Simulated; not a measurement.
Results of r²SCAN-D4 (plane waves, PAW) for rutile GeO₂.

Run with plane-wave cutoff 560 eV, 8×8×12 k mesh (along the axes of the cell as run), Fermi–Dirac smearing 0.01 eV, scalar-relativistic PAW data made under PBE.

Shape and atoms are relaxed at each volume.

The direct gap at Γ against volume; x = 100 ln(V/9.244 Å³). One gap is withheld.

```csv
V (Å³/atom),x,gap (eV)
8.874,-4.08,3.155
9.059,-2.02,2.866
9.244,0.00,2.599
9.429,1.98,2.355
9.614,3.92,?
```

Fit a straight line to the rows shown, give the volume deformation potential and predict the withheld gap.

Means of the 4 rows: x̄ = -1.030, ȳ = 2.7438 eV. Σ(x − x̄)(y − ȳ) = -2.6946 and Σ(x − x̄)² = 20.404, so the slope is -0.1321 eV per unit of x, and dE_g/d ln V = -13.2 eV. At x = 3.92: 2.7438 + (-0.1321) × (3.92 − (-1.030)) = 2.090 eV. The run gives 2.137 eV, 0.047 eV above the line, as the curve bends the same way over all rows.

Measured, for comparison: band gap 4.68 eV (temperature not stated, no zero-point or thermal correction, direct (forbidden), UV absorption; as tabulated in Mengle et al. (2019), arXiv:1905.10301).

Spin–orbit coupling is not included.

Note: the bulk modulus comes from volumes at which shape and atoms were relaxed.
